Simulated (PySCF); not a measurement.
**`N#N`: ΔSCF against reference XPS values**

The experiment to reproduce (core binding energies): N 1s of N1/N2 409.90 eV [3]; N 1s of N1/N2 409.93 eV [4]; N 1s of N1/N2 409.93 eV [5]; N 1s of N1/N2 409.98 eV [6]; N 1s of N1/N2 409.98 eV [7]. Sources and the comparison follow the method.

Species: N₂.
Z-matrix (Å and degrees, PBE0-D3(BJ)/def2-TZVP geometry), rows numbered from 1:
```
N 
N   1  1.0895
```

Computed, not measured: delta-SCF UKS SCAN, pcX-3 on the ionised atom, pcseg-2 elsewhere, spin-free X2C in PySCF. These are vertical core ionisation energies against the vacuum level, from separate self-consistent calculations with and without the core hole.

| atom | environment | level | this calculation (eV) | reference (eV) | difference (eV) | source |
| --- | --- | --- | --- | --- | --- | --- |
| N1/N2 | nitrogen bonded to N | N 1s | 409.85 | 409.77 | +0.08 | [1] |
| N1/N2 | nitrogen bonded to N | N 1s | 409.85 | 409.88 | -0.03 | [2] |
| N1/N2 | nitrogen bonded to N | N 1s | 409.85 | 409.90 | -0.05 | [3] |
| N1/N2 | nitrogen bonded to N | N 1s | 409.85 | 409.93 | -0.08 | [4] |
| N1/N2 | nitrogen bonded to N | N 1s | 409.85 | 409.93 | -0.08 | [5] |
| N1/N2 | nitrogen bonded to N | N 1s | 409.85 | 409.98 | -0.13 | [6] |
| N1/N2 | nitrogen bonded to N | N 1s | 409.85 | 409.98 | -0.13 | [7] |
| N1/N2 | nitrogen bonded to N | N 1s | 409.85 | 410.02 | -0.17 | [8] |
| N1/N2 | nitrogen bonded to N | N 1s | 409.85 | 411.60 | -1.75 | [9] |

[1] computed, CVS-FCI/ACVQZ, gas; Reference energies for non-relativistic core ionization potentials, arXiv:2604.05920 Note: vertical, non-relativistic; basis ACVQZ (aug-cc-pCVXZ family as the paper defines it).
[2] computed, CVS-FCI/ACVTZ, gas; Reference energies for non-relativistic core ionization potentials, arXiv:2604.05920 Note: vertical, non-relativistic; basis ACVTZ (aug-cc-pCVXZ family as the paper defines it).
[3] measured, gas; Arias-Martinez, Cunha, Oosterbaan, Lee, Head-Gordon, Phys. Chem. Chem. Phys. 2022, 24, 20728 (arXiv:2204.13056)
[4] measured, gas; CORE65 (Golze, Keller, Rinke, J. Phys. Chem. Lett. 2020, 11, 1840), as tabulated in Jana, Herbert, J. Chem. Phys. 2023, 158, 094111, SI
[5] measured, gas; Reference energies for non-relativistic core ionization potentials, arXiv:2604.05920
[6] measured, gas; Chong, Molecules 2021, 26, 1947 (electron spectra of vapor-phase indole and four azaindoles)
[7] measured, gas; Zheng, Zhang, Jin, Southworth, Cheng, Phys. Chem. Chem. Phys. 2022, 24, 13587
[8] computed, CVS-ΔCCSD(T)+ΔCVS, SFX2C-1e, CBS(cc-pCVXZ, X=T,Q,5), gas; Zheng, Zhang, Jin, Southworth, Cheng, Phys. Chem. Chem. Phys. 2022, 24, 13587
[9] computed, CVS-FCI/ACVDZ, gas; Reference energies for non-relativistic core ionization potentials, arXiv:2604.05920 Note: vertical, non-relativistic; basis ACVDZ (aug-cc-pCVXZ family as the paper defines it).

Question: How well does this level of theory reproduce the measurements here?

Answer: Over the 3 different measured values (1 distinct line) the mean signed difference is -0.09 eV, the mean unsigned one 0.09 eV and the largest 0.13 eV; the computed references in the table aren't counted. The calculation is vertical and has no vibrational structure, and measured positions depend on the energy calibration.

Atoms equivalent by their bonding share one computed value, that of the first of them. Geometry: PBE0-D3(BJ)/def2-TZVP; no solvent, vibrations or thermal averaging.

On an Arm Neoverse N1 with one thread, shared host with 64 logical CPUs at a one-minute load of 60, this took 2.4 s wall and 0.32 GiB of memory at its peak.
